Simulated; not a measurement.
**CH3Si (doublet): PBE, BLYP, r2SCAN, PBE0, B3LYP over vertical spin and charge gaps and displaced geometries, cc-pVDZ**

Aim: run CH3Si (doublet) with these functionals over vertical spin and charge gaps and displaced geometries, and hold them against the top wave-function level at the same points.

Method: cc-pVDZ, all electrons in the functionals; program: unnamed code, Gaussian basis.

The runs, in order: PBE, BLYP, r2SCAN, PBE0, B3LYP, at charge 0, doublet; charge 0, quartet; charge 1, singlet; charge 1, triplet; displaced geometry v1; displaced geometry v2 (not every functional at every point).

21 further runs of the same task are left out: 1 for a known fault of the program, 8 that didn't finish, 12 set aside as unsound or not needed.

**1. The geometry**

The geometry is a PBE0/def2-TZVP stationary point (not a proven minimum).

5 atoms, charge 0, spin multiplicity 2.

Atoms are counted from 1 here; the program's logs count them from 0.

Bond lengths: Si1–C2 1.889 Å, C2–H3 1.094 Å, C2–H4 1.094 Å, C2–H5 1.104 Å. Angles: Si1–C2–H3 114.9°, Si1–C2–H4 114.9°, Si1–C2–H5 103.3°, H3–C2–H4 109.8°, H3–C2–H5 106.5°, H4–C2–H5 106.5°.

No dispersion term is added. B3LYP takes the VWN-RPA correlation.

The geometry shown and the zero of energy belong to the point charge 0, doublet. The yardstick, UCCSDT(Q), and other wave-function levels (R restricted, U unrestricted, valence and pair active spaces) come from earlier runs.

**2. PBE, charge 0, doublet**

File in.yaml:

```yaml
crystal:
  periodic: [false, false, false]
  atoms:
    - {symbol: Si, position_ang: [-0.001312, 0.000000, 0.686035]}
    - {symbol: C, position_ang: [-0.011727, 0.000000, -1.202731]}
    - {symbol: H, position_ang: [-0.442590, -0.894419, -1.661140]}
    - {symbol: H, position_ang: [-0.442590, 0.894419, -1.661140]}
    - {symbol: H, position_ang: [1.061461, 0.000000, -1.461718]}
basis:
  gaussian: {orbitals: cc-pVDZ}
magnetization: {spin_polarized: true, initial_magnetization: 1}
hamiltonian: {xc: {name: PBE}}
output: {orbitals: {seedname: orbitals}}
```

The run is started by

```bash
> dft run in.yaml --threads 1 --pin off --events-out ev --progress --plain --max-ram 2393MiB
```

Log (excerpt; [...] marks lines left out):

```text
Functional definition: PBE
  name "PBE"
  cite "Perdew, Burke & Ernzerhof, Phys. Rev. Lett. 77, 3865 (1996) doi:10.1103/PhysRevLett.77.3865"
  parent pbe
[...]
592 factors; their error is unknown
[...]
mean field -8955.33634468 eV, -329.1025405219 hartree, gradient 5.8e-6 eV, S^2 0.754226; 6 other end points of the search recorded, 0 dependent functions left out
reference -8955.33637204 eV, -329.1025415275 hartree; 12, 11 occupied and 35, 36 virtual orbitals, 592 factors
Total energy: -8955.33637204 eV, -329.1025415275 hartree
```

Run time: 3.1 s. Hardware: 1 thread of Arm Neoverse V2, shared host.

From the report: ⟨S²⟩ of the determinant 0.754 (pure doublet: 0.75).

**3. PBE, charge 0, quartet**

Changes to in.yaml since step 2:

```diff
@@ -10,3 +10,3 @@
   gaussian: {orbitals: cc-pVDZ}
-magnetization: {spin_polarized: true, initial_magnetization: 1}
+magnetization: {spin_polarized: true, initial_magnetization: 3}
 hamiltonian: {xc: {name: PBE}}
```

Same command.

Log (excerpt; [...] marks lines left out):

```text
Functional definition: PBE
  name "PBE"
  cite "Perdew, Burke & Ernzerhof, Phys. Rev. Lett. 77, 3865 (1996) doi:10.1103/PhysRevLett.77.3865"
  parent pbe
[...]
592 factors; their error is unknown
[...]
mean field -8953.46176819 eV, -329.0336511065 hartree, gradient 3.4e-5 eV, S^2 3.750728; 0 other end points of the search recorded, 0 dependent functions left out
reference -8953.46179723 eV, -329.0336521739 hartree; 13, 10 occupied and 34, 37 virtual orbitals, 592 factors
Total energy: -8953.46179723 eV, -329.0336521739 hartree
```

It took 0.93 s on 1 thread of Arm Neoverse V2, shared host.

From the report: ⟨S²⟩ of the determinant 3.751 (pure quartet: 3.75).

From charge 0, doublet: +180.9 kJ/mol.

**4. PBE, charge 1, singlet**

Changes to in.yaml since step 3:

```diff
@@ -10,3 +10,3 @@
   gaussian: {orbitals: cc-pVDZ}
-magnetization: {spin_polarized: true, initial_magnetization: 3}
+total_charge: 1
 hamiltonian: {xc: {name: PBE}}
```

Same command.

Log (excerpt; [...] marks lines left out):

```text
Functional definition: PBE
  name "PBE"
  cite "Perdew, Burke & Ernzerhof, Phys. Rev. Lett. 77, 3865 (1996) doi:10.1103/PhysRevLett.77.3865"
  parent pbe
[...]
592 factors; their error is unknown
[...]
mean field -8948.23847510 eV, -328.8416986261 hartree, gradient 3.6e-5 eV, S^2 0.000000; 0 other end points of the search recorded, 0 dependent functions left out
reference -8948.23850176 eV, -328.8416996059 hartree; 11, 11 occupied and 36, 36 virtual orbitals, 592 factors
Total energy: -8948.23850176 eV, -328.8416996059 hartree
```

Wall time 0.54 s (1 thread of Arm Neoverse V2, shared host).

From charge 0, doublet: +684.8 kJ/mol.

**5. PBE, charge 1, triplet**

Changes to in.yaml since step 4:

```diff
@@ -11,2 +11,3 @@
 total_charge: 1
+magnetization: {spin_polarized: true, initial_magnetization: 2}
 hamiltonian: {xc: {name: PBE}}
```

Same command.

Log (excerpt; [...] marks lines left out):

```text
Functional definition: PBE
  name "PBE"
  cite "Perdew, Burke & Ernzerhof, Phys. Rev. Lett. 77, 3865 (1996) doi:10.1103/PhysRevLett.77.3865"
  parent pbe
[...]
592 factors; their error is unknown
[...]
mean field -8946.04422205 eV, -328.7610613139 hartree, gradient 3.5e-6 eV, S^2 2.002614; 4 other end points of the search recorded, 0 dependent functions left out
reference -8946.04425175 eV, -328.7610624053 hartree; 12, 10 occupied and 35, 37 virtual orbitals, 592 factors
Total energy: -8946.04425175 eV, -328.7610624053 hartree
```

Run time: 2.8 s. Hardware: 1 thread of Arm Neoverse V2, shared host.

From the report: ⟨S²⟩ of the determinant 2.003 (pure triplet: 2.00).

From charge 0, doublet: +896.6 kJ/mol.

**6. PBE, displaced geometry v1**

File in.yaml:

```yaml
crystal:
  periodic: [false, false, false]
  atoms:
    - {symbol: Si, position_ang: [0.001411, 0.004028, 0.692722]}
    - {symbol: C, position_ang: [-0.009837, -0.012115, -1.207197]}
    - {symbol: H, position_ang: [-0.392736, -0.847224, -1.708219]}
    - {symbol: H, position_ang: [-0.495513, 0.878801, -1.678417]}
    - {symbol: H, position_ang: [0.966154, 0.000560, -1.530484]}
basis:
  gaussian: {orbitals: cc-pVDZ}
magnetization: {spin_polarized: true, initial_magnetization: 1}
hamiltonian: {xc: {name: PBE}}
output: {orbitals: {seedname: orbitals}}
```

Same command.

Log (excerpt; [...] marks lines left out):

```text
Functional definition: PBE
  name "PBE"
  cite "Perdew, Burke & Ernzerhof, Phys. Rev. Lett. 77, 3865 (1996) doi:10.1103/PhysRevLett.77.3865"
  parent pbe
[...]
592 factors; their error is unknown
[...]
mean field -8955.09487551 eV, -329.0936666938 hartree, gradient 7.6e-6 eV, S^2 0.754173; 5 other end points of the search recorded, 0 dependent functions left out
reference -8955.09490230 eV, -329.0936676782 hartree; 12, 11 occupied and 35, 36 virtual orbitals, 592 factors
Total energy: -8955.09490230 eV, -329.0936676782 hartree
```

Run time: 3.2 s. Hardware: 1 thread of Arm Neoverse V2, shared host.

From the report: ⟨S²⟩ of the determinant 0.754 (pure doublet: 0.75).

From charge 0, doublet: +23.3 kJ/mol.

**7. PBE, displaced geometry v2**

File in.yaml:

```yaml
crystal:
  periodic: [false, false, false]
  atoms:
    - {symbol: Si, position_ang: [0.049325, 0.002385, 0.684119]}
    - {symbol: C, position_ang: [-0.125964, 0.010759, -1.193053]}
    - {symbol: H, position_ang: [-0.480207, -0.916084, -1.659642]}
    - {symbol: H, position_ang: [-0.397098, 0.817486, -1.641428]}
    - {symbol: H, position_ang: [1.003894, -0.096068, -1.544889]}
basis:
  gaussian: {orbitals: cc-pVDZ}
magnetization: {spin_polarized: true, initial_magnetization: 1}
hamiltonian: {xc: {name: PBE}}
output: {orbitals: {seedname: orbitals}}
```

Launched as before.

Log (excerpt; [...] marks lines left out):

```text
Functional definition: PBE
  name "PBE"
  cite "Perdew, Burke & Ernzerhof, Phys. Rev. Lett. 77, 3865 (1996) doi:10.1103/PhysRevLett.77.3865"
  parent pbe
[...]
592 factors; their error is unknown
[...]
mean field -8954.76831199 eV, -329.0816657055 hartree, gradient 5.5e-6 eV, S^2 0.754338; 5 other end points of the search recorded, 0 dependent functions left out
reference -8954.76833864 eV, -329.0816666849 hartree; 12, 11 occupied and 35, 36 virtual orbitals, 592 factors
Total energy: -8954.76833864 eV, -329.0816666849 hartree
```

Run time: 1.8 s. Hardware: 1 thread of Arm Neoverse V2, shared host.

From the report: ⟨S²⟩ of the determinant 0.754 (pure doublet: 0.75).

From charge 0, doublet: +54.8 kJ/mol.

**8. BLYP, charge 0, doublet**

File in.yaml:

```yaml
crystal:
  periodic: [false, false, false]
  atoms:
    - {symbol: Si, position_ang: [-0.001312, 0.000000, 0.686035]}
    - {symbol: C, position_ang: [-0.011727, 0.000000, -1.202731]}
    - {symbol: H, position_ang: [-0.442590, -0.894419, -1.661140]}
    - {symbol: H, position_ang: [-0.442590, 0.894419, -1.661140]}
    - {symbol: H, position_ang: [1.061461, 0.000000, -1.461718]}
basis:
  gaussian: {orbitals: cc-pVDZ}
magnetization: {spin_polarized: true, initial_magnetization: 1}
hamiltonian: {xc: {name: BLYP}}
```

Launched as before.

Log (excerpt; [...] marks lines left out):

```text
Functional definition: BLYP
  name "BLYP"
  cite "Becke, Phys. Rev. A 38, 3098 (1988) doi:10.1103/PhysRevA.38.3098"
  cite "Lee, Yang & Parr, Phys. Rev. B 37, 785 (1988) doi:10.1103/PhysRevB.37.785"
[...]
592 factors; their error is unknown
[...]
mean field -8960.27901957 eV, -329.2841804739 hartree, gradient 3.3e-6 eV, S^2 0.753156; 4 other end points of the search recorded, 0 dependent functions left out
reference -8960.27926069 eV, -329.2841893348 hartree; 12, 11 occupied and 35, 36 virtual orbitals, 592 factors
Total energy: -8960.27926069 eV, -329.2841893348 hartree
```

Wall time 3 s (1 thread of Arm Neoverse V2, shared host).

From the report: ⟨S²⟩ of the determinant 0.753 (pure doublet: 0.75).

**9. BLYP, charge 1, triplet**

Changes to in.yaml since step 8:

```diff
@@ -10,3 +10,4 @@
   gaussian: {orbitals: cc-pVDZ}
-magnetization: {spin_polarized: true, initial_magnetization: 1}
+total_charge: 1
+magnetization: {spin_polarized: true, initial_magnetization: 2}
 hamiltonian: {xc: {name: BLYP}}
```

Launched as before.

Log (excerpt; [...] marks lines left out):

```text
Functional definition: BLYP
  name "BLYP"
  cite "Becke, Phys. Rev. A 38, 3098 (1988) doi:10.1103/PhysRevA.38.3098"
  cite "Lee, Yang & Parr, Phys. Rev. B 37, 785 (1988) doi:10.1103/PhysRevB.37.785"
[...]
592 factors; their error is unknown
[...]
mean field -8951.05824224 eV, -328.9453231572 hartree, gradient 6.2e-6 eV, S^2 2.002300; 4 other end points of the search recorded, 0 dependent functions left out
reference -8951.05850105 eV, -328.9453326681 hartree; 12, 10 occupied and 35, 37 virtual orbitals, 592 factors
Total energy: -8951.05850105 eV, -328.9453326681 hartree
```

It took 3.1 s on 1 thread of Arm Neoverse V2, shared host.

From the report: ⟨S²⟩ of the determinant 2.002 (pure triplet: 2.00).

From charge 0, doublet: +889.7 kJ/mol.

**10. r2SCAN, charge 0, doublet**

Changes to in.yaml since step 9:

```diff
@@ -10,4 +10,4 @@
   gaussian: {orbitals: cc-pVDZ}
-total_charge: 1
-magnetization: {spin_polarized: true, initial_magnetization: 2}
-hamiltonian: {xc: {name: BLYP}}
+magnetization: {spin_polarized: true, initial_magnetization: 1}
+hamiltonian: {xc: {name: r2SCAN}}
+output: {forces: true}
```

Launched as before.

Log:

```text
Functional definition: r2SCAN
  name "r2SCAN"
  cite "Furness, Kaplan, Ning, Perdew & Sun, J. Phys. Chem. Lett. 11, 8208 (2020) doi:10.1021/acs.jpclett.0c02405"
  cite "Furness, Kaplan, Ning, Perdew & Sun, J. Phys. Chem. Lett. 11, 9248 (2020) doi:10.1021/acs.jpclett.0c03077"
  parent r2scan
  parameter k0 = 0.174
  parameter k1 = 0.065
  parameter a1 = 4.9479
  exchange = r2scan_x(k0 = k0, k1 = k1, a1 = a1)
  correlation = r2scan_c
592 factors; their error is unknown
mean field evaluation 1: about -8953.5632 eV, gradient 3.4e1 eV
mean field evaluation 2: about -8943.3179 eV, gradient 5.0e1 eV
mean field evaluation 4: about -8959.4945 eV, gradient 1.4e0 eV
mean field evaluation 8: about -8959.4983 eV, gradient 3.6e-2 eV
mean field evaluation 16: about -8959.4983 eV, gradient 5.3e-4 eV
mean field evaluation 32: about -8959.3961 eV, gradient 2.9e-6 eV
mean field -8959.49828883 eV, -329.2554891485 hartree, gradient 6.1e-6 eV, S^2 0.758474; 6 other end points of the search recorded, 0 dependent functions left out
the calculation of the forces begins
reference -8959.49829787 eV, -329.2554894806 hartree; 12, 11 occupied and 35, 36 virtual orbitals, 592 factors
Total energy: -8959.49829787 eV, -329.2554894806 hartree
Atom 0 at    -0.001312     0.000000     0.686035 Å, force     0.019417    -0.000000     0.293851 eV/Å
Atom 1 at    -0.011727     0.000000    -1.202731 Å, force    -0.072531     0.000000     0.117541 eV/Å
Atom 2 at    -0.442590    -0.894419    -1.661140 Å, force    -0.112191    -0.282338    -0.168248 eV/Å
Atom 3 at    -0.442590     0.894419    -1.661140 Å, force    -0.112191     0.282338    -0.168248 eV/Å
Atom 4 at     1.061461     0.000000    -1.461718 Å, force     0.277495     0.000000    -0.074897 eV/Å
Dipole moment:     0.006007     0.000000    -0.288293 e Å
```

Wall time 7.5 s (1 thread of Arm Neoverse V2, shared host).

From the report: ⟨S²⟩ of the determinant 0.758 (pure doublet: 0.75).

**11. r2SCAN, charge 0, quartet**

Changes to in.yaml since step 10:

```diff
@@ -10,4 +10,3 @@
   gaussian: {orbitals: cc-pVDZ}
-magnetization: {spin_polarized: true, initial_magnetization: 1}
+magnetization: {spin_polarized: true, initial_magnetization: 3}
 hamiltonian: {xc: {name: r2SCAN}}
-output: {forces: true}
```

The command is unchanged.

Log (excerpt; [...] marks lines left out):

```text
Functional definition: r2SCAN
  name "r2SCAN"
  cite "Furness, Kaplan, Ning, Perdew & Sun, J. Phys. Chem. Lett. 11, 8208 (2020) doi:10.1021/acs.jpclett.0c02405"
  cite "Furness, Kaplan, Ning, Perdew & Sun, J. Phys. Chem. Lett. 11, 9248 (2020) doi:10.1021/acs.jpclett.0c03077"
  parent r2scan
[...]
592 factors; their error is unknown
[...]
mean field -8957.84775415 eV, -329.1948331176 hartree, gradient 5.5e-5 eV, S^2 3.751648; 0 other end points of the search recorded, 0 dependent functions left out
reference -8957.84776351 eV, -329.1948334617 hartree; 13, 10 occupied and 34, 37 virtual orbitals, 592 factors
Total energy: -8957.84776351 eV, -329.1948334617 hartree
```

Wall time 2.2 s (1 thread of Arm Neoverse V2, shared host).

From the report: ⟨S²⟩ of the determinant 3.752 (pure quartet: 3.75).

From charge 0, doublet: +159.3 kJ/mol.

**12. r2SCAN, charge 1, singlet**

Changes to in.yaml since step 11:

```diff
@@ -10,3 +10,4 @@
   gaussian: {orbitals: cc-pVDZ}
-magnetization: {spin_polarized: true, initial_magnetization: 3}
+total_charge: 1
 hamiltonian: {xc: {name: r2SCAN}}
+output: {forces: true}
```

Same command.

Log (excerpt; [...] marks lines left out):

```text
Functional definition: r2SCAN
  name "r2SCAN"
  cite "Furness, Kaplan, Ning, Perdew & Sun, J. Phys. Chem. Lett. 11, 8208 (2020) doi:10.1021/acs.jpclett.0c02405"
  cite "Furness, Kaplan, Ning, Perdew & Sun, J. Phys. Chem. Lett. 11, 9248 (2020) doi:10.1021/acs.jpclett.0c03077"
  parent r2scan
[...]
592 factors; their error is unknown
[...]
Atom 1 at    -0.011727     0.000000    -1.202731 Å, force     0.287936     0.000000     1.630040 eV/Å
Atom 2 at    -0.442590    -0.894419    -1.661140 Å, force    -0.294563    -0.403133    -0.112036 eV/Å
Atom 3 at    -0.442590     0.894419    -1.661140 Å, force    -0.294563     0.403133    -0.112036 eV/Å
Atom 4 at     1.061461     0.000000    -1.461718 Å, force     0.410777     0.000000    -0.117814 eV/Å
Dipole moment:     0.005714    -0.000000     0.143386 e Å
```

It took 1.4 s on 1 thread of Arm Neoverse V2, shared host.

From charge 0, doublet: +701.0 kJ/mol.

**13. r2SCAN, charge 1, triplet**

Changes to in.yaml since step 12:

```diff
@@ -11,2 +11,3 @@
 total_charge: 1
+magnetization: {spin_polarized: true, initial_magnetization: 2}
 hamiltonian: {xc: {name: r2SCAN}}
```

The command is unchanged.

Log:

```text
Functional definition: r2SCAN
  name "r2SCAN"
  cite "Furness, Kaplan, Ning, Perdew & Sun, J. Phys. Chem. Lett. 11, 8208 (2020) doi:10.1021/acs.jpclett.0c02405"
  cite "Furness, Kaplan, Ning, Perdew & Sun, J. Phys. Chem. Lett. 11, 9248 (2020) doi:10.1021/acs.jpclett.0c03077"
  parent r2scan
  parameter k0 = 0.174
  parameter k1 = 0.065
  parameter a1 = 4.9479
  exchange = r2scan_x(k0 = k0, k1 = k1, a1 = a1)
  correlation = r2scan_c
592 factors; their error is unknown
mean field evaluation 1: about -8934.7601 eV, gradient 5.3e1 eV
mean field evaluation 2: about -8851.4948 eV, gradient 9.9e1 eV
mean field evaluation 4: about -8949.8935 eV, gradient 6.4e0 eV
mean field evaluation 8: about -8950.2333 eV, gradient 1.1e-1 eV
mean field evaluation 16: about -8950.2335 eV, gradient 3.5e-5 eV
mean field evaluation 32: about -8950.1494 eV, gradient 2.9e-1 eV
mean field -8950.23345194 eV, -328.9150126728 hartree, gradient 6.9e-6 eV, S^2 2.005735; 4 other end points of the search recorded, 0 dependent functions left out
the calculation of the forces begins
reference -8950.23346155 eV, -328.9150130257 hartree; 12, 10 occupied and 35, 37 virtual orbitals, 592 factors
Total energy: -8950.23346155 eV, -328.9150130257 hartree
Atom 0 at    -0.001312     0.000000     0.686035 Å, force    -0.056365    -0.000000     0.084144 eV/Å
Atom 1 at    -0.011727     0.000000    -1.202731 Å, force     0.180851    -0.000000    -1.153414 eV/Å
Atom 2 at    -0.442590    -0.894419    -1.661140 Å, force    -0.261458    -0.494408     0.371777 eV/Å
Atom 3 at    -0.442590     0.894419    -1.661140 Å, force    -0.261458     0.494408     0.371777 eV/Å
Atom 4 at     1.061461     0.000000    -1.461718 Å, force     0.398431     0.000000     0.325717 eV/Å
Dipole moment:     0.030448    -0.000000     0.115725 e Å
```

It took 7 s on 1 thread of Arm Neoverse V2, shared host.

From the report: ⟨S²⟩ of the determinant 2.006 (pure triplet: 2.00).

From charge 0, doublet: +893.9 kJ/mol.

[end of part 1 of 3]
